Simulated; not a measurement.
**AlBH (doublet): correlated methods under varied settings at distance B1–Al2 = 5.603 Å**

Aim: run AlBH (doublet) at one geometry under a spread of methods and options, and see what each costs and gives.

Program: an electronic-structure code, Gaussian basis. Level of theory: the settings change from run to run. These are calculated values, not measurements.

15 further runs of the same task are left out: 10 that didn't finish, 5 set aside as unsound or not needed.

## Step 1: The system

The geometry derives from a PBE0/def2-TZVP stationary point (not a proven minimum). One bond is set to the value named and the two fragments are kept rigid.

3 atoms, charge 0, spin multiplicity 2.

Atoms are counted from 1 here; the program's logs count them from 0.

Bond lengths: B1–H3 1.196 Å.

## Step 2: MRCISD+Q(3,7)/6-31G*

Contents of in.yaml:

```yaml
crystal:
  periodic: [false, false, false]
  atoms:
    - {symbol: B, position_ang: [0.000000, -0.124086, 1.474831]}
    - {symbol: Al, position_ang: [0.000000, 0.030857, -4.126026]}
    - {symbol: H, position_ang: [0.000000, 0.093229, 2.651196]}
basis:
  gaussian: {orbitals: "6-31G*"}
magnetization: {spin_polarized: false, initial_magnetization: 1}
correlation: {method: fic_mrcisd_q, electrons: valence, active_space: {window: {electrons: 3, orbitals: 7}}}
```

Started as:

```sh
$ dft run in.yaml --threads 1 --pin off --events-out ev --progress --plain --max-ram 2393MiB
```

The program printed (excerpt; [...] marks lines left out):

```text
Functional definition: HF
  name "HF"
  cite "Fock, Z. Phys. 61, 126 (1930) doi:10.1007/BF01340294"
  parent pbe
[...]
336 factors; integrals over basis functions are off by at most 7.1e-4 eV
[...]
mean field -7264.72731930 eV, -266.9738047751 hartree, gradient 6.4e-6 eV, S^2 0.750000; 10 other end points of the search recorded, 0 dependent functions left out
reference -7264.72731930 eV, -266.9738047751 hartree; 10, 9 occupied and 26, 27 virtual orbitals, 336 factors
state -7265.95370290 eV, -267.0188735414 hartree
contracted CI cycle   1: correlation 0.00000000 eV, 0.0000000000 hartree, residual 9.29e0 eV
contracted CI cycle   2: correlation -1.97790566 eV, -0.0726866925 hartree, residual 2.32e0 eV
contracted CI cycle   3: correlation -2.09193536 eV, -0.0768772066 hartree, residual 9.05e-1 eV
contracted CI cycle   4: correlation -2.10597233 eV, -0.0773930555 hartree, residual 2.77e-1 eV
contracted CI cycle   5: correlation -2.10744738 eV, -0.0774472627 hartree, residual 8.96e-2 eV
contracted CI cycle   6: correlation -2.10760588 eV, -0.0774530876 hartree, residual 2.98e-2 eV
contracted CI cycle   7: correlation -2.10762487 eV, -0.0774537852 hartree, residual 9.10e-3 eV
contracted CI cycle   8: correlation -2.10762630 eV, -0.0774538381 hartree, residual 2.81e-3 eV
contracted CI cycle   9: correlation -2.10762646 eV, -0.0774538439 hartree, residual 1.02e-3 eV
contracted CI cycle  10: correlation -2.10762649 eV, -0.0774538449 hartree, residual 6.17e-4 eV
state -7265.95370290 eV, -267.0188735414 hartree; corrected -7268.22059192 eV, -267.1021801761 hartree
Total energy: -7268.22059192 eV, -267.1021801761 hartree
```

It took 4.2 s on 1 thread of Arm Neoverse V2, shared host.

From the report: 75 determinants; active occupations 1.86, 1.00, 0.07, 0.07, 0.01, 0.00, 0.00.

## Step 3: BCCD(T) on UHF/6-31G

Contents of in.yaml:

```yaml
crystal:
  periodic: [false, false, false]
  atoms:
    - {symbol: B, position_ang: [0.000000, -0.124086, 1.474831]}
    - {symbol: Al, position_ang: [0.000000, 0.030857, -4.126026]}
    - {symbol: H, position_ang: [0.000000, 0.093229, 2.651196]}
basis:
  gaussian: {orbitals: 6-31G}
magnetization: {spin_polarized: true, initial_magnetization: 1}
correlation: {method: bccd_t, electrons: outside_noble_gas, diis_vectors: 1}
scf: {lower_state_search: off}
```

The command is unchanged.

The program printed (excerpt; [...] marks lines left out):

```text
Functional definition: HF
  name "HF"
  cite "Fock, Z. Phys. 61, 126 (1930) doi:10.1007/BF01340294"
  parent pbe
[...]
296 factors; integrals over basis functions are off by at most 2.7e-4 eV
[...]
mean field -7264.63533628 eV, -266.9704244615 hartree, gradient 9.3e-6 eV, S^2 1.218621; 0 other end points of the search recorded, 0 dependent functions left out
6 core orbitals not correlated: weight in the atoms' cores, before any rotation towards them, 1.000 or more for the frozen orbitals, at most 0.000 for the correlated occupied ones
reference -7264.63533628 eV, -266.9704244615 hartree; 4, 3 occupied and 14, 15 virtual orbitals, 296 factors
second order -1.24984291 eV of doubles, -0.00000000 eV of singles
cycle   1  -1.70511263 eV  change   -4.6e-1 eV  update   7.8e-2
[...]
cycle 133  -2.26663532 eV  change    5.4e-8 eV  update   8.7e-6
perturbative correction -0.02213384 eV, -0.0008134035 hartree
Total energy: -7266.92410543 eV, -267.0545351764 hartree
Checks for a lower state left out: stability, starts, cluster_reference, orbital_swaps, neighbouring_geometries, increment
```

Wall time 0.72 s (1 thread of Arm Neoverse V2, shared host).

From the report: ⟨S²⟩ of the determinant 1.219 (pure doublet: 0.75); correlation -2.2888 eV; largest double amplitude 0.13.

## Step 4: CISD/6-31G

Contents of in.yaml:

```yaml
crystal:
  periodic: [false, false, false]
  atoms:
    - {symbol: B, position_ang: [0.000000, -0.124086, 1.474831]}
    - {symbol: Al, position_ang: [0.000000, 0.030857, -4.126026]}
    - {symbol: H, position_ang: [0.000000, 0.093229, 2.651196]}
basis:
  gaussian: {orbitals: 6-31G}
magnetization: {spin_polarized: false, initial_magnetization: 1}
correlation: {active_space: {ras: {orbitals: [3, 1, 14], electrons: 7, max_holes: 2, max_particles: 2}, fixed_orbitals: true}}
output: {forces: true}
```

Launched as before.

The program printed (excerpt; [...] marks lines left out):

```text
Functional definition: HF
  name "HF"
  cite "Fock, Z. Phys. 61, 126 (1930) doi:10.1007/BF01340294"
  parent pbe
[...]
296 factors; integrals over basis functions are off by at most 2.7e-4 eV
[...]
mean field -7264.45567334 eV, -266.9638219705 hartree, gradient 2.9e-7 eV, S^2 0.750000; 10 other end points of the search recorded, 0 dependent functions left out
reference -7264.45567334 eV, -266.9638219705 hartree; 10, 9 occupied and 14, 15 virtual orbitals, 296 factors
state -7266.73969110 eV, -267.0477580748 hartree
[...]
Total energy: -7266.73969110 eV, -267.0477580748 hartree
Atom 0 at     0.000000    -0.124086     1.474831 Å, force    -0.000000    -0.229852    -1.306925 eV/Å
Atom 1 at     0.000000     0.030857    -4.126026 Å, force    -0.000000    -0.001684     0.035439 eV/Å
Atom 2 at     0.000000     0.093229     2.651196 Å, force     0.000000     0.231536     1.271486 eV/Å
Dipole moment:    -0.000000     0.041997     0.285772 e Å
```

Wall time 0.6 s (1 thread of Arm Neoverse V2, shared host).

From the report: 2,882 determinants.

## Step 5: CCSD on UHF/6-31G

Contents of in.yaml:

```yaml
crystal:
  periodic: [false, false, false]
  atoms:
    - {symbol: B, position_ang: [0.000000, -0.124086, 1.474831]}
    - {symbol: Al, position_ang: [0.000000, 0.030857, -4.126026]}
    - {symbol: H, position_ang: [0.000000, 0.093229, 2.651196]}
basis:
  gaussian: {orbitals: 6-31G}
magnetization: {spin_polarized: true, initial_magnetization: 1}
correlation: {method: ccsd, electrons: outside_noble_gas}
scf: {lower_state_search: light}
```

Same command.

The program printed (excerpt; [...] marks lines left out):

```text
Functional definition: HF
  name "HF"
  cite "Fock, Z. Phys. 61, 126 (1930) doi:10.1007/BF01340294"
  parent pbe
[...]
296 factors; integrals over basis functions are off by at most 2.7e-4 eV
[...]
mean field -7264.63617682 eV, -266.9704553510 hartree, gradient 3.0e-10 eV, S^2 1.219727; 34 other end points of the search recorded, 0 dependent functions left out
determinant -7264.63617682 eV, -266.9704553510 hartree, with singles and doubles -7266.82226288 eV, -267.0507925317 hartree
determinant -7264.63614713 eV, -266.9704542598 hartree, with singles and doubles -7266.82228532 eV, -267.0507933566 hartree
determinant -7264.63611507 eV, -266.9704530817 hartree, with singles and doubles -7266.82215675 eV, -267.0507886316 hartree
determinant -7264.63605125 eV, -266.9704507361 hartree, with singles and doubles -7266.82196446 eV, -267.0507815650 hartree
[...]
determinant -7264.63489216 eV, -266.9704081405 hartree, with singles and doubles -7266.90115405 eV, -267.0536917289 hartree
determinant -7264.45624436 eV, -266.9638429548 hartree, with singles and doubles -7266.90211846 eV, -267.0537271703 hartree
determinant -7264.45590803 eV, -266.9638305951 hartree, with singles and doubles -7266.90184113 eV, -267.0537169786 hartree
determinant -7264.45623970 eV, -266.9638427836 hartree, with singles and doubles -7266.90292115 eV, -267.0537566687 hartree
6 core orbitals not correlated: weight in the atoms' cores, before any rotation towards them, 1.000 or more for the frozen orbitals, at most 0.000 for the correlated occupied ones
reference -7264.63617682 eV, -266.9704553510 hartree; 4, 3 occupied and 14, 15 virtual orbitals, 296 factors
second order -1.24952151 eV of doubles, -0.00000000 eV of singles
cycle   1  -2.26521613 eV  change    1.1e-6 eV  update   7.8e-6
[...]
cycle   4  -2.26520677 eV  change    2.5e-6 eV  update   6.4e-6
Total energy: -7266.90138359 eV, -267.0537001644 hartree
```

Wall time 6.5 s (1 thread of Arm Neoverse V2, shared host).

From the report: ⟨S²⟩ of the determinant 1.220 (pure doublet: 0.75); correlation -2.2652 eV; T1 0.121; largest double amplitude 0.14.

## Step 6: BCCD on ROHF/6-31G

Contents of in.yaml:

```yaml
crystal:
  periodic: [false, false, false]
  atoms:
    - {symbol: B, position_ang: [0.000000, -0.124086, 1.474831]}
    - {symbol: Al, position_ang: [0.000000, 0.030857, -4.126026]}
    - {symbol: H, position_ang: [0.000000, 0.093229, 2.651196]}
basis:
  gaussian: {orbitals: 6-31G, fitting: {mean_field: def2-universal-jkfit}, point_charges: [{charge: 0.50, position_ang: [4.797, -0.013, -0.217]}]}
magnetization: {spin_polarized: false, initial_magnetization: 1}
correlation: {method: bccd, electrons: outside_noble_gas}
```

Same command.

The program printed (excerpt; [...] marks lines left out):

```text
Functional definition: HF
  name "HF"
  cite "Fock, Z. Phys. 61, 126 (1930) doi:10.1007/BF01340294"
  parent pbe
[...]
221 factors; integrals over basis functions are off by at most 5.3e-2 eV
[...]
mean field -7264.51429420 eV, -266.9659762472 hartree, gradient 1.5e-6 eV, S^2 0.750000; 13 other end points of the search recorded, 0 dependent functions left out
[...]
determinant -7264.51429420 eV, -266.9659762472 hartree, with singles and doubles -7266.95551917 eV, -267.0556896102 hartree
determinant -7264.46094046 eV, -266.9640155335 hartree, with singles and doubles -7266.89927222 eV, -267.0536225730 hartree
determinant -7264.41228717 eV, -266.9622275580 hartree, with singles and doubles -7266.86071017 eV, -267.0522054437 hartree
determinant -7261.11050423 eV, -266.8408892729 hartree, with singles and doubles -7265.19935308 eV, -266.9911516967 hartree
determinant -7264.51429420 eV, -266.9659762472 hartree, with singles and doubles -7266.95503040 eV, -267.0556716483 hartree
determinant -7264.46094046 eV, -266.9640155335 hartree, with singles and doubles -7266.89863152 eV, -267.0535990275 hartree
determinant -7264.41228717 eV, -266.9622275580 hartree, with singles and doubles -7266.86120584 eV, -267.0522236592 hartree
6 core orbitals not correlated: weight in the atoms' cores, before any rotation towards them, 1.000 or more for the frozen orbitals, at most 0.000 for the correlated occupied ones
reference -7264.51429420 eV, -266.9659762472 hartree; 4, 3 occupied and 14, 15 virtual orbitals, 221 factors
second order -1.47712641 eV of doubles, -0.00039305 eV of singles
cycle   1  -2.44170880 eV  change   -9.7e-4 eV  update   1.4e-3
[...]
cycle  13  -2.44089541 eV  change   -4.6e-6 eV  update   8.2e-6
Total energy: -7266.95518961 eV, -267.0556774990 hartree
```

Run time: 1.2 s. Hardware: 1 thread of Arm Neoverse V2, shared host.

From the report: correlation -2.4409 eV; largest double amplitude 0.12.

## Step 7: BCCD(T) on UHF/6-31G

Contents of in.yaml:

```yaml
crystal:
  periodic: [false, false, false]
  atoms:
    - {symbol: B, position_ang: [0.000000, -0.124086, 1.474831]}
    - {symbol: Al, position_ang: [0.000000, 0.030857, -4.126026]}
    - {symbol: H, position_ang: [0.000000, 0.093229, 2.651196]}
basis:
  gaussian: {orbitals: 6-31G}
magnetization: {spin_polarized: true, initial_magnetization: 1}
correlation: {method: bccd_t, electrons: outside_noble_gas}
```

Same command.

The program printed (excerpt; [...] marks lines left out):

```text
Functional definition: HF
  name "HF"
  cite "Fock, Z. Phys. 61, 126 (1930) doi:10.1007/BF01340294"
  parent pbe
[...]
296 factors; integrals over basis functions are off by at most 2.7e-4 eV
[...]
mean field -7264.63617682 eV, -266.9704553510 hartree, gradient 3.0e-10 eV, S^2 1.219727; 34 other end points of the search recorded, 0 dependent functions left out
determinant -7264.63617682 eV, -266.9704553510 hartree, with singles and doubles -7266.82226288 eV, -267.0507925317 hartree
determinant -7264.63614713 eV, -266.9704542598 hartree, with singles and doubles -7266.82228532 eV, -267.0507933566 hartree
determinant -7264.63611507 eV, -266.9704530817 hartree, with singles and doubles -7266.82215675 eV, -267.0507886316 hartree
determinant -7264.63605125 eV, -266.9704507361 hartree, with singles and doubles -7266.82196446 eV, -267.0507815650 hartree
[...]
determinant -7264.63489216 eV, -266.9704081405 hartree, with singles and doubles -7266.90115405 eV, -267.0536917289 hartree
determinant -7264.45624436 eV, -266.9638429548 hartree, with singles and doubles -7266.90211846 eV, -267.0537271703 hartree
determinant -7264.45590803 eV, -266.9638305951 hartree, with singles and doubles -7266.90184113 eV, -267.0537169786 hartree
6 core orbitals not correlated: weight in the atoms' cores, before any rotation towards them, 1.000 or more for the frozen orbitals, at most 0.000 for the correlated occupied ones
reference -7264.45624436 eV, -266.9638429548 hartree; 4, 3 occupied and 14, 15 virtual orbitals, 296 factors
second order -1.47883400 eV of doubles, -0.00000000 eV of singles
cycle   1  -2.44681383 eV  change   -9.4e-4 eV  update   1.3e-3
[...]
cycle   7  -2.44597462 eV  change   -5.2e-6 eV  update   7.0e-6
perturbative correction -0.02213220 eV, -0.0008133434 hartree
Total energy: -7266.92435117 eV, -267.0545442074 hartree
```

It took 6.5 s on 1 thread of Arm Neoverse V2, shared host.

From the report: ⟨S²⟩ of the determinant 0.750 (pure doublet: 0.75); correlation -2.4681 eV; largest double amplitude 0.13.

## Step 8: All runs side by side

Where basis and cores are those of an earlier FCI/6-31G run (-7266.9346 eV), and the state is the same kind, the miss against it is given.

```
                                     level         correlated  functions  energy (eV)  from FCI (meV)    time
                      MRCISD+Q(3,7)/6-31G*            valence         36   -7268.2206                   4.2 s
                      BCCD(T) on UHF/6-31G  outside noble gas         24   -7266.9241            10.5  0.72 s
                                CISD/6-31G            valence         24   -7266.7397                   0.6 s
                         CCSD on UHF/6-31G  outside noble gas         24   -7266.9014            33.2   6.5 s
BCCD on ROHF/6-31G (beside a point charge)  outside noble gas         24   -7266.9552                   1.2 s
                      BCCD(T) on UHF/6-31G  outside noble gas         24   -7266.9244            10.2   6.5 s
```

## Step 9: Outcome

| quantity | value |
| --- | --- |
| runs | 6 |
| quickest | CISD/6-31G, 0.6 s |
| slowest | CCSD on UHF/6-31G, 6.5 s |

Total energies in different bases, with other cores or another treatment of relativity can't be set against each other. CCSD on UHF/6-31G took 11 times as long as CISD/6-31G; the jobs differ in more than the method. Among the correlated runs with a miss given, it spans +10 to +33 meV.
